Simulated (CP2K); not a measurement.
# C4H6 (cyclobutene) at HF/3-21G

Aim: the vertical ionisation energy of C4H6 (cyclobutene) at HF/3-21G, from 2 runs. 

The results are computed with CP2K 2026.2.

4 further runs of the same task are left out: 4 set aside as unsound or not needed.

**Measured values to compare with.**

NIST CCCBDB quotes, for the gas: dipole moment 0.13 D.

The results are compared with them further down.

## (1) Starting point

C4H6 has 10 atoms, charge 0, and is taken as a singlet. SMILES: `C1=CCC1`. Geometry: relaxed at PBE0-D4/def2-TZVP.

Bond lengths: C1–C2 1.334 Å, C2–C3 1.508 Å, C1–C4 1.508 Å, C3–C4 1.558 Å, C1–H5 1.084 Å, C2–H6 1.084 Å, C3–H7 1.093 Å, C3–H8 1.094 Å, C4–H9 1.093 Å, C4–H10 1.094 Å. Some angles: C1–C2–C3 94.3°, C2–C1–C4 94.3°, C2–C3–C4 85.7°, C1–C4–C3 85.7°, C1–C2–H6 133.5°, C3–C2–H6 132.2°, C2–C1–H5 133.5°, C4–C1–H5 132.2°, C2–C3–H7 115.8°, C2–C3–H8 115.8°.

## (2) The energy at HF/3-21G

Input file molecule.xyz:

```xyz
10

C     -0.330000     1.010500    -0.386400
C     -1.095000     0.121800     0.249600
C      0.015700    -0.884200     0.415100
C      0.909300     0.154000    -0.327900
H     -0.516400     1.994800    -0.800900
H     -2.137500     0.111500     0.547000
H     -0.118800    -1.833400    -0.110700
H      0.317500    -1.095900     1.444600
H      1.737300     0.553600     0.264000
H      1.301000    -0.184000    -1.291300
```

Input file run.inp:

```
&GLOBAL
 PROJECT run
 RUN_TYPE ENERGY
 PRINT_LEVEL MEDIUM
&END GLOBAL

&FORCE_EVAL
 METHOD QUICKSTEP
 &DFT
  BASIS_SET_FILE_NAME ./3_21g.basis
  POTENTIAL_FILE_NAME POTENTIAL
  CHARGE 0
  MULTIPLICITY 1
  ! Quickstep
  &QS
   METHOD GAPW
   EPS_DEFAULT 1.0E-10
  &END QS
  ! real-space grids
  &MGRID
   CUTOFF 280
   REL_CUTOFF 50
   NGRIDS 4
  &END MGRID
  ! isolated system
  &POISSON
   PERIODIC NONE
   POISSON_SOLVER MULTIPOLE
  &END POISSON
  &SCF
   SCF_GUESS ATOMIC
   EPS_SCF 1.0E-07
   MAX_SCF 150
   ADDED_MOS 5
   &DIAGONALIZATION
    ALGORITHM STANDARD
   &END DIAGONALIZATION
   &MIXING
    METHOD DIRECT_P_MIXING
    ALPHA 0.4
   &END MIXING
  &END SCF
  &XC
   &XC_FUNCTIONAL NONE
   &END XC_FUNCTIONAL
   ! exact exchange
   &HF
    FRACTION 1
    &SCREENING
     EPS_SCHWARZ 1.0E-10
     SCREEN_ON_INITIAL_P F
    &END SCREENING
    &INTERACTION_POTENTIAL
     POTENTIAL_TYPE COULOMB
    &END INTERACTION_POTENTIAL
    &MEMORY
     MAX_MEMORY 1050
    &END MEMORY
   &END HF
  &END XC
  ! extra output
  &PRINT
   &MOMENTS
    PERIODIC F
    REFERENCE COM
    MAX_MOMENT 1
   &END MOMENTS
   &MO ON
    ENERGIES T
    OCCUPATION_NUMBERS T
    NDIGITS 6
    &EACH
     QS_SCF 0
    &END EACH
    ADD_LAST NUMERIC
   &END MO
   &LOWDIN ON
   &END LOWDIN
   &HIRSHFELD OFF
   &END HIRSHFELD
  &END PRINT
 &END DFT
 ! structure
 &SUBSYS
  &CELL
   ABC [angstrom] 10.9 10.8 9.7
   PERIODIC NONE
  &END CELL
  &TOPOLOGY
   COORD_FILE_NAME molecule.xyz
   COORD_FILE_FORMAT XYZ
   &CENTER_COORDINATES
   &END CENTER_COORDINATES
  &END TOPOLOGY
  &KIND C
   BASIS_SET 3-21G
   POTENTIAL ALL
   LEBEDEV_GRID 194
   RADIAL_GRID 100
  &END KIND
  &KIND H
   BASIS_SET 3-21G
   POTENTIAL ALL
   LEBEDEV_GRID 194
   RADIAL_GRID 100
  &END KIND
 &END SUBSYS
&END FORCE_EVAL
```

The run is started by

```bash
OMP_NUM_THREADS=1 cp2k.psmp -i run.inp > run.out 2>&1
```

Standard output:

```text
CP2K| version string:                                       CP2K version 2026.2
[...]
 GLOBAL| Method name                                                        CP2K
[...]
 GLOBAL| Run type                                                         ENERGY
[...]
 DFT| Spin restricted Kohn-Sham (RKS) calculation                            RKS
 DFT| Multiplicity                                                             1
[...]
 DFT| Charge                                                                   0
[...]
 QS| Method:                                                                GAPW
[...]
 QS| Density cutoff [a.u.]:                                                140.0
[...]
 QS| Relative density cutoff [a.u.]:                                        25.0
[...]
                             - Atoms:                                         10
[...]
                             - Spherical basis functions:                     48
[...]
 Number of electrons:                                                         30
[...]
     1 P_Mix/Diag. 0.40E+00    0.5     0.44903622      -155.8499223267 -1.56E+02
[...]
    15 DIIS/Diag.  0.28E-07    0.3     0.00000002      -154.0300127445  8.53E-14
  *** SCF run converged in    15 steps ***
[...]
  Overlap energy of the core charge distribution:               0.00001007429493
  Self energy of the core charge distribution:               -124.91383022942121
  Core Hamiltonian energy:                                    -25.67942093602754
  Hartree energy:                                              51.85151234365283
  Exchange-correlation energy:                                  0.00000000000000
  Hartree-Fock Exchange energy:                               -22.75095556935426
[...]
                     Mulliken Population Analysis
 #  Atom  Element  Kind  Atomic population                           Net charge
       1     C        1          6.228401                             -0.228401
       2     C        1          6.228323                             -0.228323
       3     C        1          6.424589                             -0.424589
       4     C        1          6.424611                             -0.424611
       5     H        2          0.779511                              0.220489
       6     H        2          0.779456                              0.220544
       7     H        2          0.783816                              0.216184
       8     H        2          0.783646                              0.216354
       9     H        2          0.783860                              0.216140
      10     H        2          0.783788                              0.216212
 # Total charge                             30.000000                  0.000000
[...]
  Dipole moment [Debye]
    X=  0.6057429E-01 Y= -0.4961796E-01 Z=  0.6928416E-02  Total=      0.0786078
 ENERGY| Total FORCE_EVAL ( QS ) energy [hartree]           -154.030012744519581
[...]
```

Wall time 5.1 s (1 thread of Arm Neoverse V2, shared host); peak memory 0.61 GiB.

## (3) The doublet cation, same level

Input file mol.inp:

```
&GLOBAL
    PROJECT_NAME mol
    RUN_TYPE ENERGY
    PRINT_LEVEL MEDIUM
&END

&FORCE_EVAL
    METHOD QUICKSTEP
    &DFT
        BASIS_SET_FILE_NAME ./3_21g.basis
        POTENTIAL_FILE_NAME POTENTIAL
        CHARGE 1
        MULTIPLICITY 2
        UKS T
        &QS
            METHOD GAPW
            EPS_DEFAULT 1.0E-10
        &END
        &MGRID
            CUTOFF 280
            REL_CUTOFF 50
            NGRIDS 4
        &END
        &POISSON
            PERIODIC NONE
            POISSON_SOLVER MULTIPOLE
        &END
        &SCF
            SCF_GUESS ATOMIC
            EPS_SCF 1.0E-06
            MAX_SCF 30
            &OT
                MINIMIZER DIIS
                PRECONDITIONER FULL_ALL
            &END
            &OUTER_SCF
                EPS_SCF 1.0E-06
                MAX_SCF 8
            &END
        &END
        &XC
            &XC_FUNCTIONAL NONE
            &END
            &HF
                FRACTION 1
                &SCREENING
                    EPS_SCHWARZ 1.0E-10
                &END
                &MEMORY
                    MAX_MEMORY 1050
                &END
            &END
        &END
        &PRINT
            &MOMENTS
                PERIODIC F
                REFERENCE COM
                MAX_MOMENT 1
            &END
            &MO_CUBES
                NLUMO 1
                NHOMO -1
                WRITE_CUBE F
            &END
            &LOWDIN ON
            &END
            &HIRSHFELD OFF
            &END
        &END
    &END
    &SUBSYS
        &CELL
            ABC 10.9 10.8 9.7
            PERIODIC NONE
        &END
        &COORD
            C      5.320100     6.329800     4.386950
            C      4.555100     5.441100     5.022950
            C      5.665800     4.435100     5.188450
            C      6.559400     5.473300     4.445450
            H      5.133700     7.314100     3.972450
            H      3.512600     5.430800     5.320350
            H      5.531300     3.485900     4.662650
            H      5.967600     4.223400     6.217950
            H      7.387400     5.872900     5.037350
            H      6.951100     5.135300     3.482050
        &END
        &KIND C
            BASIS_SET 3-21G
            POTENTIAL ALL
            LEBEDEV_GRID 194
            RADIAL_GRID 100
        &END
        &KIND H
            BASIS_SET 3-21G
            POTENTIAL ALL
            LEBEDEV_GRID 194
            RADIAL_GRID 100
        &END
    &END
&END
```

The run is started by

```bash
OMP_NUM_THREADS=1 cp2k.psmp -i mol.inp -o mol.out
```

Standard output:

```text
CP2K| version string:                                       CP2K version 2026.2
[...]
 GLOBAL| Method name                                                        CP2K
[...]
 GLOBAL| Run type                                                         ENERGY
[...]
 DFT| Spin unrestricted (spin-polarized) Kohn-Sham calculation               UKS
 DFT| Multiplicity                                                             2
[...]
 DFT| Charge                                                                   1
[...]
 QS| Method:                                                                GAPW
[...]
 QS| Density cutoff [a.u.]:                                                140.0
[...]
 QS| Relative density cutoff [a.u.]:                                        25.0
[...]
                             - Atoms:                                         10
[...]
                             - Spherical basis functions:                     48
[...]
 Number of electrons:                                                         15
[...]
     1 OT DIIS     0.15E+00    0.5     0.17163564      -144.9854595075 -1.45E+02
[...]
    11 OT DIIS     0.15E+00    0.5     0.00000089      -153.7243069143 -1.17E-09
  *** SCF run converged in    11 steps ***
[...]
  Overlap energy of the core charge distribution:               0.00001007429493
  Self energy of the core charge distribution:               -124.91383022942121
  Core Hamiltonian energy:                                    -25.93702229660067
  Hartree energy:                                              52.14825956764714
  Exchange-correlation energy:                                  0.00000000000000
  Hartree-Fock Exchange energy:                               -22.49112791489513
[...]
                     Mulliken Population Analysis
 #  Atom  Element  Kind  Atomic population (alpha,beta) Net charge  Spin moment
       1     C        1         3.316855     2.746815    -0.063670     0.570040
       2     C        1         3.316654     2.746860    -0.063514     0.569794
       3     C        1         3.191821     3.286987    -0.478807    -0.095166
       4     C        1         3.191835     3.287172    -0.479008    -0.095337
       5     H        2         0.296728     0.334018     0.369254    -0.037290
       6     H        2         0.296758     0.334044     0.369198    -0.037287
       7     H        2         0.347391     0.316105     0.336504     0.031286
       8     H        2         0.347269     0.315981     0.336750     0.031288
       9     H        2         0.347398     0.316061     0.336541     0.031336
      10     H        2         0.347292     0.315957     0.336752     0.031335
 # Total charge and spin       15.000000    14.000000     1.000000     1.000000
[...]
  Dipole moment [Debye]
    X= -0.1179814E+01 Y=  0.9347297E+00 Z= -0.1115052E+00  Total=      1.5093424
[...]
 HOMO - LUMO gap [eV] :   12.145883
 ENERGY| Total FORCE_EVAL ( QS ) energy [hartree]           -153.724306914316855
[...]
```

It took 21 s on 1 thread of Arm Neoverse V2, shared host; peak memory 0.64 GiB.

## (4) Results

At HF/3-21G:

| quantity | value |
| --- | --- |
| singlet C4H6: total energy | -154.03001 Eh |
| singlet C4H6: dipole moment | 0.08 D |
| singlet C4H6: HOMO energy | -9.53 eV |
| singlet C4H6: LUMO energy | 5.08 eV |
| singlet C4H6: HOMO–LUMO gap | 14.61 eV |
| doublet cation: total energy | -153.72431 Eh |
| doublet cation: HOMO energy (highest over α and β) | -18.39 eV |
| doublet cation: LUMO energy (lowest over α and β) | -7.13 eV |
| doublet cation: ⟨S²⟩ | 0.756 |
| vertical ionisation energy (to the doublet cation) | 8.319 eV |

**Reading.** The vertical ionisation energy comes to 8.32 eV (803 kJ/mol). −ε(HOMO) before ionisation, 9.53 eV, is 1.21 eV above this ionisation energy. At HF/3-21G: The measured dipole moment is 0.13 D (NIST CCCBDB); the computed value is 0.05 D (40 %) too low.
